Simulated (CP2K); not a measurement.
# C2H6S (dimethyl sulfide): wB97X/cc-pVDZ

Aim: a single-point energy of C2H6S (dimethyl sulfide). 

The calculation is run with CP2K 2026.2.

## 1. The structure to begin with

C2H6S: 9 atoms, total charge 0, spin state singlet. As SMILES, `CSC`. The shape is that of a PBE0-D4/def2-TZVP optimisation.

Bond lengths: C1–S2 1.795 Å, S2–C3 1.795 Å, C1–H4 1.092 Å, C1–H5 1.090 Å, C1–H6 1.092 Å, C3–H7 1.092 Å, C3–H8 1.090 Å, C3–H9 1.092 Å. Some angles: C1–S2–C3 99.4°, S2–C1–H4 111.2°, S2–C1–H5 107.2°, S2–C1–H6 111.2°, S2–C3–H7 111.2°, S2–C3–H8 107.2°, S2–C3–H9 111.2°, H4–C1–H5 108.7°, H4–C1–H6 109.7°, H5–C1–H6 108.7°.

## 2. The energy at wB97X/cc-pVDZ

The input, qs.inp:

```
&GLOBAL
   PROJECT qs
   RUN_TYPE ENERGY
   PRINT_LEVEL MEDIUM
&END GLOBAL

&FORCE_EVAL
   METHOD Quickstep
   &DFT
      BASIS_SET_FILE_NAME ./cc_pvdz.basis
      POTENTIAL_FILE_NAME POTENTIAL
      CHARGE 0
      MULTIPLICITY 1
      &QS
         METHOD GAPW
         EPS_DEFAULT 1.0E-10
      &END QS
      # plane-wave cutoff in Ry
      &MGRID
         CUTOFF 280
         REL_CUTOFF 50
         NGRIDS 4
      &END MGRID
      &POISSON
         PERIODIC NONE
         POISSON_SOLVER MULTIPOLE
      &END POISSON
      &SCF
         SCF_GUESS ATOMIC
         EPS_SCF 1.0E-07
         MAX_SCF 100
         ADDED_MOS 10
         &DIAGONALIZATION
            ALGORITHM STANDARD
         &END DIAGONALIZATION
         &MIXING
            METHOD DIRECT_P_MIXING
            ALPHA 0.4
         &END MIXING
      &END SCF
      &XC
         &XC_FUNCTIONAL
            &HYB_GGA_XC_WB97X
            &END HYB_GGA_XC_WB97X
         &END XC_FUNCTIONAL
         &HF
            FRACTION 1.0
            &SCREENING
               EPS_SCHWARZ 1.0E-10
               SCREEN_ON_INITIAL_P F
            &END SCREENING
            &INTERACTION_POTENTIAL
               POTENTIAL_TYPE MIX_CL
               SCALE_COULOMB 0.157706
               SCALE_LONGRANGE 0.842294
               OMEGA 0.3
            &END INTERACTION_POTENTIAL
            &MEMORY
               MAX_MEMORY 1050
            &END MEMORY
         &END HF
      &END XC
      # extra output
      &PRINT
         &MOMENTS
            PERIODIC F
            REFERENCE COM
            MAX_MOMENT 1
         &END MOMENTS
         &MO ON
            ENERGIES T
            OCCUPATION_NUMBERS T
            NDIGITS 6
            &EACH
               QS_SCF 0
            &END EACH
            ADD_LAST NUMERIC
         &END MO
         &LOWDIN ON
         &END LOWDIN
         &HIRSHFELD OFF
         &END HIRSHFELD
      &END PRINT
   &END DFT
   # atoms, cell and kinds
   &SUBSYS
      # box in angstrom
      &CELL
         ABC [angstrom] 9.7 10.5 10.2
         PERIODIC NONE
      &END CELL
      &COORD
         UNIT bohr
         C     -0.8974309     1.9783543    -1.3842244
         S      1.5618586    -0.3503552    -1.5798110
         C      0.9875709    -2.0095348     1.3229973
         H     -2.7614568     1.0945294    -1.3354695
         H     -0.7647722     3.1482837    -3.0753403
         H     -0.6564909     3.1824878     0.2741993
         H     -0.8962971    -2.8512188     1.3426504
         H      2.3863462    -3.5173472     1.4501758
         H      1.2081019    -0.7630714     2.9526971
      &END COORD
      &TOPOLOGY
         &CENTER_COORDINATES
         &END CENTER_COORDINATES
      &END TOPOLOGY
      &KIND C
         BASIS_SET cc-pVDZ
         POTENTIAL ALL
         LEBEDEV_GRID 194
         RADIAL_GRID 100
      &END KIND
      &KIND S
         BASIS_SET cc-pVDZ
         POTENTIAL ALL
         LEBEDEV_GRID 194
         RADIAL_GRID 100
      &END KIND
      &KIND H
         BASIS_SET cc-pVDZ
         POTENTIAL ALL
         LEBEDEV_GRID 194
         RADIAL_GRID 100
      &END KIND
   &END SUBSYS
&END FORCE_EVAL
```

Launch:

```console
$ OMP_NUM_THREADS=1 cp2k.psmp qs.inp > qs.out
```

**Question.** What will come out? Wanted: total energy; dipole moment; HOMO energy; LUMO energy; HOMO–LUMO gap.

Computed results:

Level: wB97X/cc-pVDZ.

| quantity | value |
| --- | --- |
| total energy | -477.98836 Eh |
| dipole moment | 1.61 D |
| HOMO energy | -8.53 eV |
| LUMO energy | 3.78 eV |
| HOMO–LUMO gap | 12.31 eV |

In words: The measured dipole moment is 1.50 D (NIST CCCBDB); the computed value is 0.11 D (8 %) too high.

**Sources of the measured values.**

From NIST CCCBDB, for the gas: dipole moment 1.5 D.

Time and hardware: the CP2K run behind this (9 atoms in its input) took 18 s of wall time on one thread of Arm Neoverse V2. The host was shared with other jobs.
